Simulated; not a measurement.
# BHS (singlet): correlated methods under varied settings at distance B1–H3 = 3.170 Å

Aim: run BHS (singlet) at one geometry under a spread of methods and options, and see what each costs and gives.

Program: an electronic-structure code, Gaussian basis. Level of theory: the settings change from run to run. These are calculated values, not measurements.

16 further runs of the same task are left out: 12 that didn't finish, 4 set aside as unsound or not needed.

## Step 1: What is computed

The geometry derives from a PBE0/def2-TZVP stationary point (not a proven minimum). One bond is set to the value named and the two fragments are kept rigid.

3 atoms, charge 0, spin multiplicity 1.

Atoms are counted from 1 here; the program's logs count them from 0.

Bond lengths: B1–S2 1.598 Å.

## Step 2: CASSCF(2,2)/6-31G

Contents of in.yaml:

```yaml
crystal:
  periodic: [false, false, false]
  atoms:
    - {symbol: B, position_ang: [0.000000, 0.000000, -0.524067]}
    - {symbol: S, position_ang: [0.000000, 0.000000, -2.121867]}
    - {symbol: H, position_ang: [0.000000, 0.000000, 2.645933]}
basis:
  gaussian: {orbitals: 6-31G}
correlation: {active_space: {window: {electrons: 2, orbitals: 2}}}
```

The run is started by

```sh
$ dft run in.yaml --threads 1 --pin off --events-out ev --progress --plain --max-ram 2393MiB
```

What it wrote:

```text
Functional definition: HF
  name "HF"
  cite "Fock, Z. Phys. 61, 126 (1930) doi:10.1007/BF01340294"
  parent pbe
  exchange = exact_x
  correlation = 0
298 factors; integrals over basis functions are off by at most 1.5e-4 eV
mean field evaluation 1: about -11494.5542 eV, gradient 1.7e1 eV
mean field evaluation 2: about -11494.5592 eV, gradient 1.7e1 eV
mean field evaluation 4: about -11495.9383 eV, gradient 2.8e0 eV
mean field evaluation 8: about -11496.0170 eV, gradient 2.8e-3 eV
mean field -11496.01700929 eV, -422.4708328110 hartree, gradient 3.8e-6 eV, S^2 0.000000; 0 other end points of the search recorded, 0 dependent functions left out
reference -11496.01700929 eV, -422.4708328110 hartree; 11, 11 occupied and 13, 13 virtual orbitals, 298 factors
state -11499.62445969 eV, -422.6034041680 hartree
Total energy: -11499.62445969 eV, -422.6034041680 hartree
```

It took 0.18 s on 1 thread of Arm Neoverse V2, shared host.

From the report: 4 determinants; active occupations 1.27, 0.73.

## Step 3: CISD/6-31G

Changes to in.yaml since step 2:

```diff
@@ -8,2 +8,3 @@
   gaussian: {orbitals: 6-31G}
-correlation: {active_space: {window: {electrons: 2, orbitals: 2}}}
+correlation: {active_space: {ras: {orbitals: [5, 0, 13], electrons: 10, max_holes: 2, max_particles: 2}, fixed_orbitals: true}}
+scf: {lower_state_search: off}
```

The command is unchanged.

What it wrote:

```text
Functional definition: HF
  name "HF"
  cite "Fock, Z. Phys. 61, 126 (1930) doi:10.1007/BF01340294"
  parent pbe
  exchange = exact_x
  correlation = 0
these checks for a lower state are left out or cut short: stability, starts, cluster_reference, orbital_swaps, neighbouring_geometries, increment
298 factors; integrals over basis functions are off by at most 1.5e-4 eV
mean field evaluation 1: about -11494.5542 eV, gradient 1.7e1 eV
mean field evaluation 2: about -11494.5592 eV, gradient 1.7e1 eV
mean field evaluation 4: about -11495.9383 eV, gradient 2.8e0 eV
mean field evaluation 8: about -11496.0170 eV, gradient 2.8e-3 eV
mean field -11496.01700929 eV, -422.4708328110 hartree, gradient 3.8e-6 eV, S^2 0.000000; 0 other end points of the search recorded, 0 dependent functions left out
reference -11496.01700929 eV, -422.4708328110 hartree; 11, 11 occupied and 13, 13 virtual orbitals, 298 factors
state -11501.55516950 eV, -422.6743564450 hartree
Total energy: -11501.55516950 eV, -422.6743564450 hartree
Checks for a lower state left out: stability, starts, cluster_reference, orbital_swaps, neighbouring_geometries, increment
```

It took 0.51 s on 1 thread of Arm Neoverse V2, shared host.

From the report: 1,764 determinants.

## Step 4: CASSCF(2,4)/6-31G

Contents of in.yaml:

```yaml
crystal:
  periodic: [false, false, false]
  atoms:
    - {symbol: B, position_ang: [0.000000, 0.000000, -0.524067]}
    - {symbol: S, position_ang: [0.000000, 0.000000, -2.121867]}
    - {symbol: H, position_ang: [0.000000, 0.000000, 2.645933]}
basis:
  gaussian: {orbitals: 6-31G}
correlation: {active_space: {window: {electrons: 2, orbitals: 4}, states: [{multiplicity: 1, weights: [0.5, 0.5]}], root: 1}}
```

Same command.

What it wrote:

```text
Functional definition: HF
  name "HF"
  cite "Fock, Z. Phys. 61, 126 (1930) doi:10.1007/BF01340294"
  parent pbe
  exchange = exact_x
  correlation = 0
490 factors; integrals over basis functions are off by at most 7.4e-8 eV
mean field evaluation 1: about -11494.5542 eV, gradient 1.7e1 eV
mean field evaluation 2: about -11494.5591 eV, gradient 1.7e1 eV
mean field evaluation 4: about -11495.9385 eV, gradient 2.8e0 eV
mean field evaluation 8: about -11496.0171 eV, gradient 2.8e-3 eV
mean field -11496.01713220 eV, -422.4708373280 hartree, gradient 3.3e-6 eV, S^2 0.000000; 0 other end points of the search recorded, 0 dependent functions left out
reference -11496.01713220 eV, -422.4708373280 hartree; 11, 11 occupied and 13, 13 virtual orbitals, 490 factors
state -11499.49828636 eV, -422.5987673837 hartree
state -11494.00754594 eV, -422.3969863952 hartree
Total energy: -11494.00754594 eV, -422.3969863952 hartree
```

Run time: 0.9 s. Hardware: 1 thread of Arm Neoverse V2, shared host.

From the report: 16 determinants; active occupations (of the averaged states) 1.06, 0.50, 0.44, 0.00.

## Step 5: CCSD(T) on UHF/def2-mTZVP

Contents of in.yaml:

```yaml
crystal:
  periodic: [false, false, false]
  atoms:
    - {symbol: B, position_ang: [0.000000, 0.000000, -0.524067]}
    - {symbol: S, position_ang: [0.000000, 0.000000, -2.121867]}
    - {symbol: H, position_ang: [0.000000, 0.000000, 2.645933]}
basis:
  gaussian: {orbitals: def2-mTZVP}
magnetization: {spin_polarized: true, initial_magnetization: 0}
hamiltonian: {pseudopotentials: {relativity: scalar}}
correlation: {method: ccsd_t, electrons: outside_noble_gas, diis_vectors: 1}
```

The command is unchanged.

What it wrote (excerpt; [...] marks lines left out):

```text
Functional definition: HF
  name "HF"
  cite "Fock, Z. Phys. 61, 126 (1930) doi:10.1007/BF01340294"
  parent pbe
[...]
404 factors; integrals over basis functions are off by at most 1.2e-3 eV
[...]
mean field -11527.98897163 eV, -423.6457807557 hartree, gradient 2.6e-6 eV, S^2 1.087678; 4 other end points of the search recorded, 0 dependent functions left out
determinant -11527.98897163 eV, -423.6457807557 hartree, with singles and doubles -11533.47866653 eV, -423.8475233224 hartree
determinant -11525.61838806 eV, -423.5586634164 hartree, with singles and doubles -11531.00847173 eV, -423.7567453377 hartree
determinant -11524.54250208 eV, -423.5191253360 hartree, with singles and doubles -11533.33128989 eV, -423.8421073306 hartree
6 core orbitals not correlated: weight in the atoms' cores, before any rotation towards them, 1.000 or more for the frozen orbitals, at most 0.000 for the correlated occupied ones
reference -11527.98897163 eV, -423.6457807557 hartree; 5, 5 occupied and 33, 33 virtual orbitals, 404 factors
second order -4.98341414 eV of doubles, -0.00000000 eV of singles
cycle   1  -5.48500110 eV  change   -1.2e-1 eV  update   1.7e-2
[...]
cycle  75  -5.51004963 eV  change   -7.6e-8 eV  update   4.7e-6
perturbative correction -0.30056254 eV, -0.0110454695 hartree
WARN: the results are in doubt because among natural orbitals full CI differs from the method by -0.083 eV
Total energy: -11533.79958379 eV, -423.8593168141 hartree
Relativity: scalar
In doubt: among natural orbitals full CI differs from the method by -0.083 eV
```

Run time: 3.1 s. Hardware: 1 thread of Arm Neoverse V2, shared host.

From the report: ⟨S²⟩ of the determinant 1.088 (pure singlet: 0.00); correlation -5.8106 eV; T1 0.034; largest double amplitude 0.07. The determinant is far from a pure spin state, so its energy mixes those of several spin states (harmless only where they are near-degenerate, as at dissociation). Mind the lines of doubt at the end of the log.

## Step 6: BCCD on UHF/6-31G

Contents of in.yaml:

```yaml
crystal:
  periodic: [false, false, false]
  atoms:
    - {symbol: B, position_ang: [0.000000, 0.000000, -0.524067]}
    - {symbol: S, position_ang: [0.000000, 0.000000, -2.121867]}
    - {symbol: H, position_ang: [0.000000, 0.000000, 2.645933]}
basis:
  gaussian: {orbitals: 6-31G}
magnetization: {spin_polarized: true, initial_magnetization: 0}
correlation: {method: bccd, electrons: outside_noble_gas, diis_vectors: 1}
scf: {lower_state_search: off}
output: {forces: true}
```

Same command.

What it wrote (excerpt; [...] marks lines left out):

```text
Functional definition: HF
  name "HF"
  cite "Fock, Z. Phys. 61, 126 (1930) doi:10.1007/BF01340294"
  parent pbe
[...]
298 factors; integrals over basis functions are off by at most 1.5e-4 eV
[...]
mean field -11499.69755200 eV, -422.6060902610 hartree, gradient 2.7e-6 eV, S^2 1.108919; 1 other end points of the search recorded, 0 dependent functions left out
6 core orbitals not correlated: weight in the atoms' cores, before any rotation towards them, 1.000 or more for the frozen orbitals, at most 0.000 for the correlated occupied ones
reference -11499.69755200 eV, -422.6060902610 hartree; 5, 5 occupied and 13, 13 virtual orbitals, 298 factors
second order -2.57429987 eV of doubles, -0.00000000 eV of singles
cycle   1  -2.63928868 eV  change   -6.5e-2 eV  update   9.6e-2
[...]
cycle   8  -2.91011037 eV  change   -3.7e-7 eV  update   1.1e-6
[...]
Total energy: -11502.60766237 eV, -422.7130348446 hartree
Atom 0 at     0.000000     0.000000    -0.524067 Å, force     0.000000    -0.000000     3.051571 eV/Å
Atom 1 at     0.000000     0.000000    -2.121867 Å, force    -0.000000     0.000000    -2.925215 eV/Å
Atom 2 at     0.000000     0.000000     2.645933 Å, force    -0.000000     0.000000    -0.126356 eV/Å
Dipole moment:    -0.000000     0.000000     0.202963 e Å
Checks for a lower state left out: starts, cluster_reference, orbital_swaps, neighbouring_geometries, increment
```

Run time: 1.9 s. Hardware: 1 thread of Arm Neoverse V2, shared host.

From the report: ⟨S²⟩ of the determinant 1.109 (pure singlet: 0.00); correlation -2.9101 eV; largest double amplitude 0.10. The determinant is far from a pure spin state, so its energy mixes those of several spin states (harmless only where they are near-degenerate, as at dissociation).

## Step 7: BCCD(T) on UHF/6-31G

Changes to in.yaml since step 6:

```diff
@@ -9,4 +9,4 @@
 magnetization: {spin_polarized: true, initial_magnetization: 0}
-correlation: {method: bccd, electrons: outside_noble_gas, diis_vectors: 1}
-scf: {lower_state_search: off}
+correlation: {method: bccd_t, electrons: all}
+scf: {lower_state_search: full}
 output: {forces: true}
```

Launched as before.

What it wrote (excerpt; [...] marks lines left out):

```text
Functional definition: HF
  name "HF"
  cite "Fock, Z. Phys. 61, 126 (1930) doi:10.1007/BF01340294"
  parent pbe
[...]
298 factors; integrals over basis functions are off by at most 1.5e-4 eV
[...]
mean field -11499.69755200 eV, -422.6060902610 hartree, gradient 2.7e-6 eV, S^2 1.108919; 12 other end points of the search recorded, 0 dependent functions left out
determinant -11499.69755200 eV, -422.6060902610 hartree, with singles and doubles -11502.74796450 eV, -422.7181908528 hartree
determinant -11496.94775236 eV, -422.5050369883 hartree, with singles and doubles -11499.67363270 eV, -422.6052112428 hartree
determinant -11495.53532686 eV, -422.4531313083 hartree, with singles and doubles -11497.33802242 eV, -422.5193791483 hartree
reference -11499.69755200 eV, -422.6060902610 hartree; 11, 11 occupied and 13, 13 virtual orbitals, 298 factors
second order -2.68920533 eV of doubles, -0.00000000 eV of singles
cycle   1  -3.01303933 eV  change    3.7e-2 eV  update   2.9e-2
[...]
cycle  18  -3.01255855 eV  change    7.2e-7 eV  update   7.4e-7
perturbative correction -0.21171964 eV, -0.0077805532 hartree
[...]
Total energy: -11502.92183018 eV, -422.7245802988 hartree
Atom 0 at     0.000000     0.000000    -0.524067 Å, force    -0.000000     0.000000     3.470819 eV/Å
Atom 1 at     0.000000     0.000000    -2.121867 Å, force     0.000000    -0.000000    -3.315524 eV/Å
Atom 2 at     0.000000     0.000000     2.645933 Å, force     0.000000    -0.000000    -0.155295 eV/Å
Dipole moment:    -0.000000     0.000000     0.191127 e Å
```

It took 3.7 s on 1 thread of Arm Neoverse V2, shared host.

From the report: ⟨S²⟩ of the determinant 1.109 (pure singlet: 0.00); correlation -3.2243 eV; largest double amplitude 0.10. The determinant is far from a pure spin state, so its energy mixes those of several spin states (harmless only where they are near-degenerate, as at dissociation).

## Step 8: CASCI(2,3)/6-31G

Contents of in.yaml:

```yaml
crystal:
  periodic: [false, false, false]
  atoms:
    - {symbol: B, position_ang: [0.000000, 0.000000, -0.524067]}
    - {symbol: S, position_ang: [0.000000, 0.000000, -2.121867]}
    - {symbol: H, position_ang: [0.000000, 0.000000, 2.645933]}
basis:
  gaussian: {orbitals: 6-31G}
correlation: {active_space: {window: {electrons: 2, orbitals: 3}, fixed_orbitals: true, states: [{multiplicity: 1, weights: [1, 0.5]}]}}
```

Launched as before.

What it wrote:

```text
Functional definition: HF
  name "HF"
  cite "Fock, Z. Phys. 61, 126 (1930) doi:10.1007/BF01340294"
  parent pbe
  exchange = exact_x
  correlation = 0
490 factors; integrals over basis functions are off by at most 7.4e-8 eV
mean field evaluation 1: about -11494.5542 eV, gradient 1.7e1 eV
mean field evaluation 2: about -11494.5591 eV, gradient 1.7e1 eV
mean field evaluation 4: about -11495.9385 eV, gradient 2.8e0 eV
mean field evaluation 8: about -11496.0171 eV, gradient 2.8e-3 eV
mean field -11496.01713220 eV, -422.4708373280 hartree, gradient 3.3e-6 eV, S^2 0.000000; 0 other end points of the search recorded, 0 dependent functions left out
reference -11496.01713220 eV, -422.4708373280 hartree; 11, 11 occupied and 13, 13 virtual orbitals, 490 factors
state -11499.11621249 eV, -422.5847264279 hartree
state -11493.40757225 eV, -422.3749377686 hartree
WARN: the results are in doubt because the space or a class takes a part of the degenerate orbitals at 2.3772 eV
Total energy: -11497.21333241 eV, -422.5147968748 hartree
In doubt: the space or a class takes a part of the degenerate orbitals at 2.3772 eV
```

Wall time 0.18 s (1 thread of Arm Neoverse V2, shared host).

From the report: 5 determinants; active occupations (of the averaged states) 1.13, 0.53, 0.33. Mind the lines of doubt at the end of the log.

## Step 9: CASCI(8,6)/STO-3G

Contents of in.yaml:

```yaml
crystal:
  periodic: [false, false, false]
  atoms:
    - {symbol: B, position_ang: [0.000000, 0.000000, -0.524067]}
    - {symbol: S, position_ang: [0.000000, 0.000000, -2.121867]}
    - {symbol: H, position_ang: [0.000000, 0.000000, 2.645933]}
basis:
  gaussian: {orbitals: STO-3G}
correlation: {active_space: {window: {electrons: 8, orbitals: 6}, fixed_orbitals: true}}
accuracy: high
output: {forces: true}
```

The command is unchanged.

What it wrote (excerpt; [...] marks lines left out):

```text
Functional definition: HF
  name "HF"
  cite "Fock, Z. Phys. 61, 126 (1930) doi:10.1007/BF01340294"
  parent pbe
[...]
239 factors; integrals over basis functions are off by at most 6.3e-9 eV
[...]
mean field -11366.71906355 eV, -417.7192209464 hartree, gradient 4.3e-8 eV, S^2 0.000000; 1 other end points of the search recorded, 0 dependent functions left out
reference -11366.71906355 eV, -417.7192209464 hartree; 11, 11 occupied and 4, 4 virtual orbitals, 239 factors
state -11373.14377045 eV, -417.9553245705 hartree
[...]
WARN: the results are in doubt because the space or a class takes a part of the degenerate orbitals at 7.9475 eV
Total energy: -11373.14377045 eV, -417.9553245705 hartree
Atom 0 at     0.000000     0.000000    -0.524067 Å, force    -0.000000     0.000000    -2.109077 eV/Å
Atom 1 at     0.000000     0.000000    -2.121867 Å, force     0.000000     0.000000     2.279036 eV/Å
Atom 2 at     0.000000     0.000000     2.645933 Å, force     0.000000    -0.000000    -0.169959 eV/Å
Dipole moment:     0.000000    -0.000000     0.217984 e Å
In doubt: the space or a class takes a part of the degenerate orbitals at 7.9475 eV
```

Run time: 0.15 s. Hardware: 1 thread of Arm Neoverse V2, shared host.

From the report: 65 determinants; active occupations 2.00, 1.99, 1.92, 1.16, 0.84, 0.09. Mind the lines of doubt at the end of the log.

## Step 10: MRCISD+Q(relaxed)(10,7)/6-31G

Contents of in.yaml:

```yaml
crystal:
  periodic: [false, false, false]
  atoms:
    - {symbol: B, position_ang: [0.000000, 0.000000, -0.524067]}
    - {symbol: S, position_ang: [0.000000, 0.000000, -2.121867]}
    - {symbol: H, position_ang: [0.000000, 0.000000, 2.645933]}
basis:
  gaussian: {orbitals: 6-31G}
correlation: {method: fic_mrcisd_q_relaxed, electrons: outside_noble_gas, active_space: {window: {electrons: 10, orbitals: 7}, states: [{multiplicity: 1, weights: [1, 0.5, 0.5]}, {multiplicity: 3, weights: [1]}]}}
```

Launched as before.

What it wrote (excerpt; [...] marks lines left out):

```text
Functional definition: HF
  name "HF"
  cite "Fock, Z. Phys. 61, 126 (1930) doi:10.1007/BF01340294"
  parent pbe
[...]
490 factors; integrals over basis functions are off by at most 7.4e-8 eV
[...]
mean field -11496.01713220 eV, -422.4708373280 hartree, gradient 3.3e-6 eV, S^2 0.000000; 0 other end points of the search recorded, 0 dependent functions left out; unrestricted orbitals would lower it
reference -11496.01713220 eV, -422.4708373280 hartree; 11, 11 occupied and 13, 13 virtual orbitals, 490 factors
state -11500.13120875 eV, -422.6220268526 hartree
state -11497.27797509 eV, -422.5171724498 hartree
state -11497.12192387 eV, -422.5114376730 hartree
contracted CI cycle   1: correlation 0.00000000 eV, 0.0000000000 hartree, residual 1.03e1 eV
contracted CI cycle   2: correlation -2.26685005 eV, -0.0833052028 hartree, residual 2.73e0 eV
[...]
contracted CI cycle   3: correlation -2.50127268 eV, -0.0919200757 hartree, residual 1.08e0 eV
contracted CI cycle   4: correlation -2.53989332 eV, -0.0933393581 hartree, residual 5.57e-1 eV
contracted CI cycle   5: correlation -2.54633689 eV, -0.0935761548 hartree, residual 2.39e-1 eV
contracted CI cycle   6: correlation -2.54769889 eV, -0.0936262072 hartree, residual 8.15e-2 eV
contracted CI cycle   7: correlation -2.54787449 eV, -0.0936326604 hartree, residual 2.89e-2 eV
contracted CI cycle   8: correlation -2.54789406 eV, -0.0936333798 hartree, residual 1.01e-2 eV
contracted CI cycle   9: correlation -2.54789652 eV, -0.0936334701 hartree, residual 3.17e-3 eV
contracted CI cycle  10: correlation -2.54789680 eV, -0.0936334803 hartree, residual 1.37e-3 eV
contracted CI cycle  11: correlation -2.54789685 eV, -0.0936334821 hartree, residual 5.53e-4 eV
state -11499.98878191 eV, -422.6167927629 hartree; corrected -11502.78601006 eV, -422.7195890015 hartree
Total energy: -11501.79543964 eV, -422.6831862096 hartree
```

It took 2.4 s on 1 thread of Arm Neoverse V2, shared host.

From the report: 133 determinants; active occupations (of the averaged states) 2.00, 1.99, 1.83, 1.76, 1.35, 0.96, 0.11.

## Step 11: The runs in one table

Where basis and cores are those of an earlier FCI/6-31G run (-11502.9038 eV), and the state is the same kind, the miss against it is given. † marks a result that the program doubts.

```
                                                 level         correlated  functions  energy (eV)  from FCI (meV)    time
                                     CASSCF(2,2)/6-31G                            24  -11499.6245          3279.3  0.18 s
                                            CISD/6-31G  outside noble gas         24  -11501.5552          1348.6  0.51 s
      CASSCF(2,4)/6-31G (excited root 1 of an average)                            24  -11494.0075                   0.9 s
          CCSD(T) on UHF/def2-mTZVP (relativity set) †  outside noble gas         44  -11533.7996                   3.1 s
                                     BCCD on UHF/6-31G  outside noble gas         24  -11502.6077           296.1   1.9 s
                                  BCCD(T) on UHF/6-31G                all         24  -11502.9218                   3.7 s
           CASCI(2,3)/6-31G (mean of several states) †                            24  -11497.2133                  0.18 s
                                   CASCI(8,6)/STO-3G †                            15  -11373.1438                  0.15 s
MRCISD+Q(relaxed)(10,7)/6-31G (mean of several states)  outside noble gas         24  -11501.7954                   2.4 s
```

## Step 12: Results

| quantity | value |
| --- | --- |
| runs | 9 |
| quickest | CASCI(8,6)/STO-3G †, 0.15 s |
| slowest | BCCD(T) on UHF/6-31G, 3.7 s |

Total energies in different bases, with other cores or another treatment of relativity can't be set against each other. BCCD(T) on UHF/6-31G took 25 times as long as CASCI(8,6)/STO-3G †; the jobs differ in more than the method. Among the correlated runs with a miss given, it spans +296 to +1349 meV. Hartree-Fock, CASSCF and CASCI lack dynamic correlation by design.
